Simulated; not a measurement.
**PN (singlet): correlated methods under varied settings**

Aim: run PN (singlet) at one geometry under a spread of methods and options, and see what each costs and gives.

Computed with an electronic-structure code, Gaussian basis. Level: the settings change from run to run.

12 further runs of the same task are left out: 3 that didn't finish, 9 set aside as unsound or not needed. Runs told in other sessions of the task aren't counted.

## 1. What is computed

The geometry is a PBE0/def2-TZVP stationary point (not a proven minimum).

2 atoms, charge 0, spin multiplicity 1.

Atoms are counted from 1 here; the program's logs count them from 0.

Bond lengths: N1–P2 1.479 Å.

## 2. CISD/x2c-TZVPPall

The input, in.yaml:

```yaml
crystal:
  periodic: [false, false, false]
  atoms:
    - {symbol: N, position_ang: [0.000000, 0.000000, 0.000000]}
    - {symbol: P, position_ang: [0.000000, 0.000000, 1.479400]}
basis:
  gaussian: {orbitals: x2c-TZVPPall}
correlation: {active_space: {ras: {orbitals: [5, 0, 62], electrons: 10, max_holes: 2, max_particles: 2}, fixed_orbitals: true}}
scf: {lower_state_search: light}
output: {forces: true}
```

The run is started by

```sh
dft run in.yaml --threads 1 --pin off --events-out ev --progress --plain --max-ram 2393MiB
```

Output:

```text
Functional definition: HF
  name "HF"
  cite "Fock, Z. Phys. 61, 126 (1930) doi:10.1007/BF01340294"
  parent pbe
  exchange = exact_x
  correlation = 0
448 factors; integrals over basis functions are off by at most 1.1e-3 eV
mean field evaluation 1: about -10772.6493 eV, gradient 3.9e1 eV
mean field evaluation 2: about -10772.6557 eV, gradient 3.9e1 eV
mean field evaluation 4: about -10776.2495 eV, gradient 2.6e0 eV
mean field evaluation 8: about -10776.2857 eV, gradient 1.1e-1 eV
mean field -10776.28581198 eV, -396.0211991613 hartree, gradient 1.3e-6 eV, S^2 0.000000; 0 other end points of the search recorded, 0 dependent functions left out
reference -10776.28581198 eV, -396.0211991613 hartree; 11, 11 occupied and 62, 62 virtual orbitals, 448 factors
state -10784.84887591 eV, -396.3358859567 hartree
the calculation of the forces begins
mean field evaluation 16: about -10776.2787 eV, gradient 2.8e-1 eV
Total energy: -10784.84887591 eV, -396.3358859567 hartree
Relativity: scalar
Atom 0 at     0.000000     0.000000     0.000000 Å, force    -0.000000    -0.000000     0.341744 eV/Å
Atom 1 at     0.000000     0.000000     1.479400 Å, force     0.000000     0.000000    -0.341744 eV/Å
Dipole moment:    -0.000000    -0.000000     0.614364 e Å
```

It took 6.5 s on 1 thread of Arm Neoverse V1, shared host; peak memory 0.6 GiB.

From the report: 35,441 determinants.

## 3. CCSDT on UHF/6-31++G**

The input, in.yaml:

```yaml
crystal:
  periodic: [false, false, false]
  atoms:
    - {symbol: N, position_ang: [0.000000, 0.000000, 0.000000]}
    - {symbol: P, position_ang: [0.000000, 0.000000, 1.479400]}
basis:
  gaussian: {orbitals: "6-31++G**"}
magnetization: {spin_polarized: true, initial_magnetization: 0}
correlation: {method: ccsdt, electrons: outside_noble_gas}
```

Same command.

Output, cut to the lines that bear on the results:

```text
Functional definition: HF
  name "HF"
  cite "Fock, Z. Phys. 61, 126 (1930) doi:10.1007/BF01340294"
  parent pbe
[...]
643 factors; integrals over basis functions are off by at most 2.4e-7 eV
[...]
mean field -10752.25556139 eV, -395.1381037404 hartree, gradient 2.8e-6 eV, S^2 0.681876; 4 other end points of the search recorded, 0 dependent functions left out
determinant -10752.25556139 eV, -395.1381037404 hartree, with singles and doubles -10759.90931476 eV, -395.4193739888 hartree
determinant -10751.98102394 eV, -395.1280146752 hartree, with singles and doubles -10759.93581773 eV, -395.4203479549 hartree
determinant -10752.25556139 eV, -395.1381037404 hartree, with singles and doubles -10759.91437823 eV, -395.4195600680 hartree
determinant -10751.98102394 eV, -395.1280146752 hartree, with singles and doubles -10759.93540701 eV, -395.4203328615 hartree
6 core orbitals not correlated: weight in the atoms' cores, before any rotation towards them, 1.000 or more for the frozen orbitals, at most 0.000 for the correlated occupied ones
reference -10751.98102394 eV, -395.1280146752 hartree; 5, 5 occupied and 31, 31 virtual orbitals, 643 factors
second order -7.91665375 eV of doubles, -0.00000000 eV of singles
cycle   1  -7.43223024 eV  change    4.8e-1 eV  update   1.3e-1
[...]
cycle  16  -8.37832109 eV  change   -1.7e-7 eV  update   2.7e-7
Total energy: -10760.35934503 eV, -395.4359122963 hartree
```

It took 8.5 s on 1 thread of Arm Neoverse V1, shared host.

From the report: ⟨S²⟩ of the determinant 0.000 (pure singlet: 0.00); correlation -8.3783 eV; T1 0.019; largest double amplitude 0.10.

## 4. BCCD(T) on UHF/cc-pVDZ

The input, in.yaml:

```yaml
crystal:
  periodic: [false, false, false]
  atoms:
    - {symbol: N, position_ang: [0.000000, 0.000000, 0.000000]}
    - {symbol: P, position_ang: [0.000000, 0.000000, 1.479400]}
basis:
  gaussian: {orbitals: cc-pVDZ}
magnetization: {spin_polarized: true, initial_magnetization: 0}
correlation: {method: bccd_t, electrons: valence}
accuracy: high
output: {forces: true}
```

Same command.

Output, cut to the lines that bear on the results:

```text
Functional definition: HF
  name "HF"
  cite "Fock, Z. Phys. 61, 126 (1930) doi:10.1007/BF01340294"
  parent pbe
[...]
616 factors; integrals over basis functions are off by at most 3.3e-9 eV
[...]
mean field -10752.68513268 eV, -395.1538901943 hartree, gradient 2.9e-8 eV, S^2 0.672198; 6 other end points of the search recorded, 0 dependent functions left out
6 core orbitals not correlated: weight in the atoms' cores, before any rotation towards them, 1.000 or more for the frozen orbitals, at most 0.000 for the correlated occupied ones
reference -10752.68513268 eV, -395.1538901943 hartree; 5, 5 occupied and 21, 21 virtual orbitals, 616 factors
second order -6.22837631 eV of doubles, -0.00000000 eV of singles
cycle   1  -6.66487396 eV  change   -4.4e-1 eV  update   1.3e-1
[...]
cycle  29  -7.61372895 eV  change  -1.1e-10 eV  update  2.0e-10
perturbative correction -0.46279151 eV, -0.0170072741 hartree
[...]
Total energy: -10760.76165313 eV, -395.4506968465 hartree
Atom 0 at     0.000000     0.000000     0.000000 Å, force     0.000000     0.000000    -2.977002 eV/Å
Atom 1 at     0.000000     0.000000     1.479400 Å, force    -0.000000    -0.000000     2.977002 eV/Å
Dipole moment:     0.000000     0.000000     0.495433 e Å
```

It took 4 s on 1 thread of Arm Neoverse V1, shared host.

From the report: ⟨S²⟩ of the determinant 0.672 (pure singlet: 0.00); correlation -8.0765 eV; largest double amplitude 0.12. The determinant of BCCD(T) (⟨S²⟩ 0.67) is far from a pure spin state, so its energy mixes those of several spin states; that is harmless only where they are near-degenerate.

## 5. BCCD on UHF/cc-pVDZ

Edit in.yaml of step 4 so:

```diff
@@ -8,4 +8,3 @@
 magnetization: {spin_polarized: true, initial_magnetization: 0}
-correlation: {method: bccd_t, electrons: valence}
-accuracy: high
+correlation: {method: bccd, electrons: outside_noble_gas}
 output: {forces: true}
```

Same command.

Output, cut to the lines that bear on the results:

```text
Functional definition: HF
  name "HF"
  cite "Fock, Z. Phys. 61, 126 (1930) doi:10.1007/BF01340294"
  parent pbe
[...]
330 factors; integrals over basis functions are off by at most 8.9e-4 eV
[...]
mean field -10752.68506170 eV, -395.1538875859 hartree, gradient 2.0e-6 eV, S^2 0.672204; 6 other end points of the search recorded, 0 dependent functions left out
6 core orbitals not correlated: weight in the atoms' cores, before any rotation towards them, 1.000 or more for the frozen orbitals, at most 0.000 for the correlated occupied ones
reference -10752.68506170 eV, -395.1538875859 hartree; 5, 5 occupied and 21, 21 virtual orbitals, 330 factors
second order -6.22836173 eV of doubles, -0.00000000 eV of singles
cycle   1  -6.66486495 eV  change   -4.4e-1 eV  update   1.3e-1
[...]
cycle  16  -7.61372702 eV  change    2.8e-7 eV  update   7.3e-7
WARN: the results are in doubt because among natural orbitals full CI differs from the method by -0.116 eV
[...]
Total energy: -10760.29878872 eV, -395.4336868930 hartree
Atom 0 at     0.000000     0.000000     0.000000 Å, force    -0.000000    -0.000000    -2.131241 eV/Å
Atom 1 at     0.000000     0.000000     1.479400 Å, force     0.000000    -0.000000     2.131241 eV/Å
Dipole moment:     0.000000     0.000000     0.519083 e Å
In doubt: among natural orbitals full CI differs from the method by -0.116 eV
```

Wall time 1.9 s (1 thread of Arm Neoverse V1, shared host).

From the report: ⟨S²⟩ of the determinant 0.672 (pure singlet: 0.00); correlation -7.6137 eV; largest double amplitude 0.12. The determinant of BCCD (⟨S²⟩ 0.67) is far from a pure spin state, so its energy mixes those of several spin states; that is harmless only where they are near-degenerate. Mind the lines of doubt at the end of the log.

## 6. CCSD(T)/STO-3G

The input, in.yaml:

```yaml
crystal:
  periodic: [false, false, false]
  atoms:
    - {symbol: N, position_ang: [0.000000, 0.000000, 0.000000]}
    - {symbol: P, position_ang: [0.000000, 0.000000, 1.479400]}
basis:
  gaussian: {orbitals: STO-3G}
magnetization: {spin_polarized: true, initial_magnetization: 0}
hamiltonian: {xc: {name: r2SCAN}, pseudopotentials: {relativity: scalar}}
correlation: {method: ccsd_t, electrons: outside_noble_gas, diis_vectors: 4}
```

Launched as before.

Output, cut to the lines that bear on the results:

```text
Functional definition: r2SCAN
  name "r2SCAN"
  cite "Furness, Kaplan, Ning, Perdew & Sun, J. Phys. Chem. Lett. 11, 8208 (2020) doi:10.1021/acs.jpclett.0c02405"
  cite "Furness, Kaplan, Ning, Perdew & Sun, J. Phys. Chem. Lett. 11, 9248 (2020) doi:10.1021/acs.jpclett.0c03077"
  parent r2scan
[...]
160 factors; integrals over basis functions are off by at most 1.5e-5 eV
[...]
mean field -10669.32277787 eV, -392.0903801598 hartree, gradient 4.6e-6 eV, S^2 0.000000; 2 other end points of the search recorded, 0 dependent functions left out
6 core orbitals not correlated: weight in the atoms' cores, before any rotation towards them, 1.000 or more for the frozen orbitals, at most 0.000 for the correlated occupied ones
reference -10646.19354789 eV, -391.2403966358 hartree; 5, 5 occupied and 3, 3 virtual orbitals, 160 factors
second order -5.05525270 eV of doubles, -0.05429948 eV of singles
cycle   1  -4.18474431 eV  change    9.2e-1 eV  update   9.9e-2
[...]
cycle  10  -4.58268941 eV  change   -6.1e-6 eV  update   1.7e-6
perturbative correction -0.07267807 eV, -0.0026708698 hartree
WARN: the results are in doubt because among natural orbitals full CI differs from the method by -0.108 eV
Total energy: -10650.84891537 eV, -391.4114782352 hartree
Relativity: scalar
In doubt: among natural orbitals full CI differs from the method by -0.108 eV
```

It took 1.6 s on 1 thread of Arm Neoverse V1, shared host.

From the report: ⟨S²⟩ of the determinant 0.000 (pure singlet: 0.00); correlation -4.6554 eV; T1 0.008; largest double amplitude 0.18. The orbitals are Kohn-Sham ones, so correlation energy and T1 don't compare with those on Hartree-Fock orbitals. Mind the lines of doubt at the end of the log.

## 7. CCSDT(Q)/B on UHF/cc-pVDZ

The input, in.yaml:

```yaml
crystal:
  periodic: [false, false, false]
  atoms:
    - {symbol: N, position_ang: [0.000000, 0.000000, 0.000000]}
    - {symbol: P, position_ang: [0.000000, 0.000000, 1.479400]}
basis:
  gaussian: {orbitals: cc-pVDZ, point_charges: [{charge: 0.50, position_ang: [4.649, -0.035, 0.155]}]}
magnetization: {spin_polarized: true, initial_magnetization: 0}
correlation: {method: ccsdt_q_b, electrons: outside_noble_gas}
accuracy: high
output: {forces: true}
```

Same command.

Output, cut to the lines that bear on the results:

```text
Functional definition: HF
  name "HF"
  cite "Fock, Z. Phys. 61, 126 (1930) doi:10.1007/BF01340294"
  parent pbe
[...]
616 factors; integrals over basis functions are off by at most 3.3e-9 eV
[...]
mean field -10752.70221181 eV, -395.1545178406 hartree, gradient 4.2e-8 eV, S^2 0.661065; 4 other end points of the search recorded, 0 dependent functions left out
determinant -10752.70221181 eV, -395.1545178406 hartree, with singles and doubles -10760.33580662 eV, -395.4350472757 hartree
determinant -10752.44183198 eV, -395.1449490586 hartree, with singles and doubles -10760.35999746 eV, -395.4359362728 hartree
determinant -10752.70221181 eV, -395.1545178406 hartree, with singles and doubles -10760.33783346 eV, -395.4351217606 hartree
determinant -10752.44183198 eV, -395.1449490586 hartree, with singles and doubles -10760.35939720 eV, -395.4359142135 hartree
6 core orbitals not correlated: weight in the atoms' cores, before any rotation towards them, 1.000 or more for the frozen orbitals, at most 0.000 for the correlated occupied ones
reference -10752.44183198 eV, -395.1449490586 hartree; 5, 5 occupied and 21, 21 virtual orbitals, 616 factors
second order -7.83933492 eV of doubles, -0.00000000 eV of singles
cycle   1  -7.40884035 eV  change    4.3e-1 eV  update   1.3e-1
[...]
cycle  26  -8.33817952 eV  change   1.1e-10 eV  update  3.3e-10
perturbative correction -0.06480256 eV, -0.0023814503 hartree
[...]
Total energy: -10760.84481407 eV, -395.4537529544 hartree
Atom 0 at     0.000000     0.000000     0.000000 Å, force     0.113571    -0.000855    -3.121551 eV/Å
Atom 1 at     0.000000     0.000000     1.479400 Å, force    -0.099609     0.000750     3.153714 eV/Å
Dipole moment:    -0.046377     0.000349     0.505053 e Å
```

Run time: 66 s. Hardware: 1 thread of Arm Neoverse V1, shared host; peak memory 0.91 GiB.

From the report: ⟨S²⟩ of the determinant 0.000 (pure singlet: 0.00); correlation -8.4030 eV; T1 0.018; largest double amplitude 0.14.

## 8. The runs in one table

Where basis and cores are those of an earlier RCCSDTQ/cc-pVDZ run (-10760.8165 eV), and the records show the same count of frozen orbitals and kind of state, the miss against it is given; a blank cell means that this couldn't be shown. † marks a result that the program doubts.

| level | correlated | functions | energy (eV) | from RCCSDTQ (meV) | time |
| --- | --- | --- | --- | --- | --- |
| CISD/x2c-TZVPPall | outside noble gas | 73 | -10784.8489 |  | 6.5 s |
| CCSDT on UHF/6-31++G** | outside noble gas | 42 | -10760.3593 |  | 8.5 s |
| BCCD(T) on UHF/cc-pVDZ | valence | 32 | -10760.7617 | 54.9 | 4 s |
| BCCD on UHF/cc-pVDZ † | outside noble gas | 32 | -10760.2988 | 517.7 | 1.9 s |
| CCSD(T)/STO-3G (on r2SCAN orbitals, relativity set) † | outside noble gas | 14 | -10650.8489 |  | 1.6 s |
| CCSDT(Q)/B on UHF/cc-pVDZ (beside a point charge) | outside noble gas | 32 | -10760.8448 |  | 66 s |

## 9. Results

```
quantity                                                         value
    runs                                                             6
quickest  CCSD(T)/STO-3G (on r2SCAN orbitals, relativity set) †, 1.6 s
 slowest       CCSDT(Q)/B on UHF/cc-pVDZ (beside a point charge), 66 s
```

**Reading.** Total energies in different bases, with other cores or another treatment of relativity can't be set against each other. CCSDT(Q)/B on UHF/cc-pVDZ (beside a point charge) took 42 times as long as CCSD(T)/STO-3G (on r2SCAN orbitals, relativity set) †; the jobs differ in more than the method. Among the correlated runs with a miss given, it spans +55 to +518 meV.
